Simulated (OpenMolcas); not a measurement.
# A workflow on OH (SMILES [OH])

Aim: the energy (doublet OH, ROHF/ANO-S-MB), then the excited states (doublet OH, CASSCF(9,6)/ANO-S-VDZ), then the excited states (doublet OH, CASPT2(9,6)/ANO-S-VDZ), then a single-point energy (quartet OH, CASPT2(9,6)/ANO-S-VDZ) of HO. 

The calculation is run with OpenMolcas 26.06.

**What is known from experiment.**

The best established values for the free radical concern the A ²Σ⁺–X ²Π transition. Comb-referenced laser-induced fluorescence on a cold molecular beam puts the v = 0 origin of A at 971954529.2 MHz for ¹⁶OH and at 973940524.8 MHz for ¹⁶OD, the latter with errors of 0.021 and 0.062 MHz [1]. These are origins of an effective Hamiltonian written in N². The stretch is softer in A than in X, so zero-point energy lowers the origin by roughly 280 cm⁻¹ in OH and 200 cm⁻¹ in OD relative to the difference between the potential minima.

For OD, a fit to earlier term values gives 32528.873 cm⁻¹, counted from the lowest X level [2]. This is about 42 cm⁻¹ above the beam value because the zero of energy differs.

The rotational constants of A (v = 0) are 508601.5809 ± 0.0053 MHz for OH and 271124.841 ± 0.013 MHz for OD [1]. For X (v = 0), a global fit from earlier work gives 555661.4693 and 296158.6891 MHz [1], while another set based on earlier data has 18.5504 and 9.8831 cm⁻¹ [2]. The two OH values differ by about 0.016 cm⁻¹, probably through the form of the Hamiltonian. The spin-orbit constant of X in OH, also from earlier data, is −139.0746 cm⁻¹ [2].

Hyperfine constants of A (v = 0) come from fits that join the beam lines to earlier splittings. For the proton, b_F is 772.077 ± 0.026 MHz and c is 161.732 ± 0.068 MHz; for the deuteron they are 118.468 ± 0.020 and 24.863 ± 0.056 MHz, with eQq₀ = 0.277 ± 0.026 MHz [1]. The ratios of H to D, near 6.5, are those expected from the nuclear moments.

The D ²Σ⁻ state was measured by vacuum-ultraviolet Fourier-transform absorption in discharges through water vapour and helium. Counted from the lowest X level, its v = 0 and v = 1 origins are 81798.3457 ± 0.0084 and 84361.745 ± 0.033 cm⁻¹ in OH, and 81904.8700 ± 0.0092 and 83813.5024 ± 0.0059 cm⁻¹ in OD [2]. The vibrational intervals are thus 2563.40 and 1908.63 cm⁻¹. In OD, B is 8.22893 ± 0.00045 cm⁻¹ for v = 0 and 8.0568 ± 0.0059 cm⁻¹ for v = 1 [2].

Matrix values are less direct. The OH stretch lies at 3548.5 cm⁻¹ in irradiated, carbon-doped solid argon at 10 K [4]. A harmonic frequency for the free radical should be roughly 190 cm⁻¹ higher, mostly through anharmonicity, with some 20 cm⁻¹ due to the matrix. In solid neon at 7 K, OH from photolysed trace water shows sharp lines at 308 and 283 nm [3], which match the 0–0 and 1–0 bands of A–X.

The most doubtful value for structural comparison is B = 15.201 ± 0.014 cm⁻¹ for D (v = 0) in OH, a locally perturbed level fitted with higher-order terms [2]. It is about two per cent below what mass scaling from OD gives.

Sources

[1] "Precision spectra of $A\, ^2\Sigma^+,v'=0 \leftarrow X\, ^2\Pi_{3/2},v''=0,J''=3/2$ transitions in $^{16}$OH and $^{16}$OD" (2018, arXiv:1805.10194)
[2] "High-resolution one-photon absorption spectroscopy of the $D\,{}^2\Sigma^- \leftarrow X\,{}^2\Pi$ system of radical OH and OD" (2017, arXiv:1709.02509)
[3] "Can neutral and ionized PAHs be carriers of the UV extinction bump and the diffuse interstellar bands?" (2011, arXiv:1108.2972)
[4] "Laboratory experiments on the low temperature formation of carbonaceous grains in the ISM" (2017, arXiv:1710.08445)

This is context; the session makes no direct comparison.

**1. Starting point**

OH: 2 atoms, total charge 0, spin state doublet. SMILES: `[OH]`. The coordinates come from a GFN2-xTB relaxation.

Bond lengths: O1–H2 0.963 Å.

**2. A single-point energy at ROHF/ANO-S-MB (run 1)**

step1.input reads:

```
&GATEWAY
Coord
2
bohr
O      0.77813253    -0.24912260     0.40143452
H     -0.77813253     0.24912260    -0.40143452
Basis = ANO-S-MB
Group = NoSym
&SEWARD
&SCF
UHF
Spin = 2
PrOrbitals = 1 1
&RASSCF
FileOrb = $Project.UnaOrb
Spin = 2
Nactel = 1 0 0
Inactive = 4
Ras2 = 1
OutOrbitals = Canonical
OrbListing = Nothing
```

On the command line:

```console
$ export MOLCAS_MEM=1860
$ pymolcas step1.input > step1.log
```

The log of the run:

```text
--- Start Module: gateway ---
[...]
--- Stop Module: gateway /rc=_RC_ALL_IS_WELL_ ---
[...]
      Basis functions            6
[...]
--- Start Module: scf ---
[...]
       Convergence after   8 Iterations
[...]
::    Total SCF energy                                -75.3323896467
[...]
      Total spin, S                                     0.5011498472
[...]
--- Stop Module: scf /rc=_RC_ALL_IS_WELL_ ---
[...]
--- Start Module: rasscf ---
[...]
      Number of active orbitals                  1
[...]
      Spin quantum number                      0.5
[...]
      Active orbitals                            1
[...]
      Number of CSFs                             1
[...]
      Number of root(s) required                 1
[...]
      Convergence after  5 iterations
[...]
      printout of CI-coefficients larger than  0.05 for root  1
      energy=     -75.331564
      conf/sym  1     Coeff  Weight
             1  u   1.00000 1.00000
      Natural orbitals and occupation numbers for root  1
      sym 1:   1.000000
      ************************************************************************************************************************
      *                                                    Final results                                                     *
[...]
::    RASSCF root number  1 Total energy:    -75.33156361
[...]
      Total electronic charge=    9.000000
      Total            charge=   -0.000000
[...]
      Dipole Moment (debye):
      Origin of the operator (angstrom)=    0.3630   -0.1162    0.1872
                   X= -1.4575E+00               Y=  4.6663E-01               Z= -7.5192E-01           Total=  1.7051E+00
      Quadrupole Moment (debye*angstrom):
[...]
--- Stop Module: rasscf /rc=_RC_ALL_IS_WELL_ ---
[...]
```

Wall time 4.5 s (1 thread of AMD EPYC 7R43 (Zen 3), shared host); peak memory 0.37 GiB.

**3. The excited states at CASSCF(9,6)/ANO-S-VDZ (3 states averaged) (run 2)**

step2.input reads:

```
&GATEWAY
  Coord
  2
  bohr
  O      0.77813253    -0.24912260     0.40143452
  H     -0.77813253     0.24912260    -0.40143452
  Basis=ANO-S-MB
  Group=NoSym

&SEWARD

&RASSCF
  FileOrb=$CurrDir/step1.RasOrb
  Spin=2
  Nactel=9 0 0
  Inactive=0
  Ras2=6
  CIRoot=3 3 1
  OrbListing=Nothing
>>> COPY $Project.RunFile RUNFIL1
>>> COPY $Project.RasOrb INPORB

&GATEWAY
  Coord
  2
  bohr
  O      0.77813253    -0.24912260     0.40143452
  H     -0.77813253     0.24912260    -0.40143452
  Basis=ANO-S-VDZ
  Group=NoSym

&SEWARD
>>> COPY $Project.RunFile RUNFIL2

&EXPBAS

&RASSCF
  FileOrb=$Project.ExpOrb
  Spin=2
  Nactel=9 0 0
  Inactive=0
  Ras2=6
  CIRoot=3 3 1
  OrbListing=Nothing
  OrbAppear=Compact
```

On the command line:

```console
$ export MOLCAS_MEM=1860
$ pymolcas step2.input > step2.log
```

The log of the run:

```text
[...]
      Basis functions            6
[...]
      Number of active orbitals                  6
[...]
      Spin quantum number                      0.5
[...]
      Active orbitals                            6
[...]
      Number of CSFs                            70
[...]
      Number of root(s) required                 3
[...]
      Convergence after  4 iterations
[...]
      Natural orbitals and occupation numbers for root  1
      sym 1:   1.999999   1.998924   1.976202   1.999426   1.000000   0.025448
      Natural orbitals and occupation numbers for root  2
      sym 1:   1.999999   1.998924   1.976202   1.000000   1.999426   0.025448
      Natural orbitals and occupation numbers for root  3
      sym 1:   1.999996   1.989615   0.999105   1.999192   1.999192   0.012899
      ************************************************************************************************************************
      *                                                    Final results                                                     *
[...]
::    RASSCF root number  1 Total energy:    -75.35305664
::    RASSCF root number  2 Total energy:    -75.35305664
::    RASSCF root number  3 Total energy:    -75.19614687
[...]
      Basis functions           11
[...]
      Convergence after  9 iterations
[...]
      Natural orbitals and occupation numbers for root  1
      sym 1:   1.999999   1.999250   1.973899   1.000000   1.999672   0.027180
      Natural orbitals and occupation numbers for root  2
      sym 1:   1.999999   1.999250   1.973899   1.999672   1.000000   0.027180
[...]
::    RASSCF root number  1 Total energy:    -75.40204723
::    RASSCF root number  2 Total energy:    -75.40204723
::    RASSCF root number  3 Total energy:    -75.23530951
[...]
      Total electronic charge=    9.000000
      Total            charge=   -0.000000
[...]
```

Run time: 7.8 s. Hardware: 1 thread of AMD EPYC 7R43 (Zen 3), shared host; peak memory 0.37 GiB.

**4. The vertical excitations at CASPT2(9,6)/ANO-S-VDZ (ipea shift 0.25 Eh, pt2 variant MS, 3 states averaged) (run 3)**

step3.inp reads:

```
&GATEWAY
Coord
2
bohr
O      0.77813253    -0.24912260     0.40143452
H     -0.77813253     0.24912260    -0.40143452
Basis
ANO-S-VDZ
Group
NoSym
&SEWARD
&RASSCF
FileOrb
$CurrDir/step2.RasOrb
Spin
2
Nactel
9 0 0
Inactive
0
Ras2
6
CIRoot
3 3 1
OrbListing
Nothing
OrbAppear
Compact
&CASPT2
Multistate
all
Imaginary
0.2
&RASSI
NrOfJobIphs
1 all
IphNames
JOBMIX
EJob
```

On the command line:

```console
$ export MOLCAS_MEM=1860
$ pymolcas step3.inp > step3.log
```

The log of the run:

```text
--- Start Module: gateway ---
[...]
--- Stop Module: gateway /rc=_RC_ALL_IS_WELL_ ---
[...]
      Basis functions           11
[...]
      Number of active orbitals                  6
[...]
      Spin quantum number                      0.5
[...]
      Active orbitals                            6
[...]
      Number of CSFs                            70
[...]
      Number of root(s) required                 3
[...]
      Convergence after  4 iterations
[...]
      printout of CI-coefficients larger than  0.05 for root  1
      energy=     -75.402047
      conf/sym  111111     Coeff  Weight
             2  222u20   0.99273 0.98551
            38  220u22   0.09011 0.00812
            41  2udu22  -0.05714 0.00327
[...]
      Natural orbitals and occupation numbers for root  1
      sym 1:   1.999999   1.999250   1.973899   1.000000   1.999672   0.027180
      Natural orbitals and occupation numbers for root  2
      sym 1:   1.999999   1.999250   1.973899   1.999672   1.000000   0.027180
      Natural orbitals and occupation numbers for root  3
      sym 1:   1.999995   1.989994   0.999064   1.999406   1.999406   0.012135
      ************************************************************************************************************************
      *                                                    Final results                                                     *
[...]
::    RASSCF root number  1 Total energy:    -75.40204730
::    RASSCF root number  2 Total energy:    -75.40204730
[...]
      Total electronic charge=    9.000000
      Total            charge=   -0.000000
[...]
::    MS-CASPT2 Root  3     Total energy:    -75.30923074
[...]
::    RASSI State    1     Total energy:     -75.46712663689964
::    RASSI State    2     Total energy:     -75.46712663510330
::    RASSI State    3     Total energy:     -75.30923074255858
[...]
```

Run time: 4.8 s. Hardware: 1 thread of AMD EPYC 7R43 (Zen 3), shared host; peak memory 0.37 GiB.

**5. The quartet: the energy at CASPT2(9,6)/ANO-S-VDZ (ipea shift 0.25 Eh, pt2 variant SS) (run 4)**

step4.input reads:

```
>>> EXPORT MOLCAS_PRINT=2

&GATEWAY
  COORD
  2
  angstrom
  O        0.411770      -0.131830       0.212430
  H       -0.411770       0.131830      -0.212430
  BASIS
  ANO-S-VDZ
  GROUP
  NoSym

&SEWARD

&RASSCF
  FILEORB
  $CurrDir/step2.RasOrb
  SPIN
  4
  NACTEL
  9 0 0
  INACTIVE
  0
  RAS2
  6
  ORBLISTING
  Nothing
  ORBAPPEAR
  Compact

&CASPT2
  IMAGINARY
  0.2

&RASSI
  NROFJOBIPHS
  1 all
  IPHNAMES
  JOBMIX
  EJOB
```

On the command line:

```console
$ export MOLCAS_MEM=1860
$ pymolcas step4.input > step4.log
```

The log of the run:

```text
[...]
      Basis functions           11
[...]
      Number of active orbitals                  6
[...]
      Spin quantum number                      1.5
[...]
      Active orbitals                            6
[...]
      Number of CSFs                            20
[...]
      Number of root(s) required                 1
[...]
      Convergence after 10 iterations
[...]
      printout of CI-coefficients larger than  0.05 for root  1
      energy=     -75.139791
      conf/sym  111111     Coeff  Weight
             1  222uuu   1.00000 1.00000
      Natural orbitals and occupation numbers for root  1
      sym 1:   2.000000   2.000000   2.000000   1.000000   1.000000   1.000000
      ************************************************************************************************************************
      *                                                    Final results                                                     *
[...]
::    RASSCF root number  1 Total energy:    -75.13979053
[...]
      Total electronic charge=    9.000000
      Total            charge=   -0.000000
[...]
      Dipole Moment (debye):
      Origin of the operator (angstrom)=    0.3630   -0.1162    0.1872
                   X=  1.5516E+00               Y= -4.9674E-01               Z=  8.0044E-01           Total=  1.8152E+00
      Quadrupole Moment (debye*angstrom):
[...]
      E2 (Variational):          -0.0526343830
      Total energy:             -75.1924249114
[...]
      Reference weight:           0.98127
[...]
::    CASPT2 Root  1     Total energy:    -75.19242491
[...]
::    RASSI State    1     Total energy:     -75.19242491144826
[...]
  SPIN-FREE ENERGIES:
  (Shifted by EMIN (a.u.) =        -75.1924249114)
 SF State       Relative EMIN(au)   Rel lowest level(eV)    D:o, cm**(-1)
     1             0.0000000000        0.0000000000              0.0000
[...]
```

Wall time 3.6 s (1 thread of AMD EPYC 7R43 (Zen 3), shared host); peak memory 0.37 GiB.

**6. Overview of the runs**

```csv
run,level,task,active rule,partner,energy (Eh),dipole moment (D) of the reference,wall time
1,ROHF/ANO-S-MB,energy,–,base,-75.331564,1.71,4.5 s
2,"CASSCF(9,6)/ANO-S-VDZ (3 states averaged)",excited,frontier window,base,-75.402047,1.95,7.8 s
3,"CASPT2(9,6)/ANO-S-VDZ (ipea shift 0.25 Eh, pt2 variant MS, 3 states averaged)",excited,frontier window,base,-75.467127,1.95,4.8 s
4,"CASPT2(9,6)/ANO-S-VDZ (ipea shift 0.25 Eh, pt2 variant SS)",energy,frontier window,other spin,-75.192425,1.82,3.6 s
```

**7. Outcome**

| quantity | value |
| --- | --- |
| quartet: total energy | -75.19242 Eh |
| quartet: dipole moment (CASSCF density) | 1.82 D |

What this shows: In run 1 the basis is minimal, so the values are rough. All runs together took 21 s, the longest 7.8 s.
